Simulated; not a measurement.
In the unnamed program at the r²SCAN level (PAW), PtSe$_{2}$ in the CdI2 type structure (P-3m1) relaxes to a = 3.717 Å, c = 5.827 Å. Pt has 6 nearest neighbours from 2.51 Å (octahedral); Se has 3 nearest neighbours from 2.51 Å (trigonal pyramidal). Its formation energy from the elements is -0.46 eV/atom, with no fitted shifts.

The Kohn–Sham gap is 0.55 eV (indirect).

Measured, for comparison: gap (eV) 0.00 [semimetal, ARPES; temperature not stated; as given in Two-dimensional noble-metal chalcogenides and phosphochalcogenides, Angew. Chem. Int. Ed. (2020), anie201914886, PMC7463173] against 0.55 (no spin–orbit coupling); a (Å) 3.727 [temperature not stated; as given in Torbjörn Björkman, The Journal of Chemical Physics (2014), arXiv:1406.2436] against 3.717; c (Å) 5.074 [temperature not stated; as given in Torbjörn Björkman, The Journal of Chemical Physics (2014), arXiv:1406.2436] against 5.827. The calculation is for a static lattice.

The cell was relaxed with r²SCAN under the symmetry of its start. No spin polarisation was allowed. A crystal of weakly bound layers computed without a dispersion correction: the cell and the soft elastic constants depend strongly on that. The references are the lowest solids computed at this level, not always the standard phases. Scalar-relativistic: spin–orbit coupling is off unless named, which matters more the heavier the elements.

Potentials: the earlier of the program's two PAW sets. The files were generated under PBE; for other functionals the program regenerates the frozen cores, and for LDA and PBEsol the local potential too.
